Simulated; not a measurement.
In the unnamed program at the r²SCAN level (PAW), Nb in the bcc (W type) structure (Im-3m) relaxes to a = 3.302 Å.

Electronic character: metallic (no gap). Gap from r²SCAN with spin–orbit coupling: none (metallic).

An equation-of-state fit gives a bulk modulus of 172 GPa. The relaxed-ion elastic constants in GPa are C11 = 252, C12 = 137, C44 = 11.9. The elastic constants imply a Debye temperature near 215 K.

Measured, for comparison: a (Å) 3.294 [static lattice; 0 K; as given in Daniel Mejia-Rodriguez, S. B. Trickey, Physical review. B. (2018), arXiv:1807.09216] against 3.302; B₀ (GPa) 173 [static lattice; 0 K; as given in Daniel Mejia-Rodriguez, S. B. Trickey, Physical review. B. (2018), arXiv:1807.09216] against 172; C11 (GPa) 253 [0 K or low temperature; 4 K; as given in Rui Wang, Xiaoxiao Ma, Linfeng Zhang et al., Physical Review Materials (2022), arXiv:2209.12322] against 252. The calculation is for a static lattice.

The r²SCAN relaxation kept the symmetry of its start. No spin polarisation was allowed. As this level gives no gap, shear constants depend on the k-mesh and smearing (Fermi–Dirac, 0.1 eV here). On the denser mesh and wider smearing of the elastic run this cell carries a stress of 0.4 GPa. Spin–orbit coupling is left out wherever it is not named.

Potentials: the later of the program's two PAW sets.
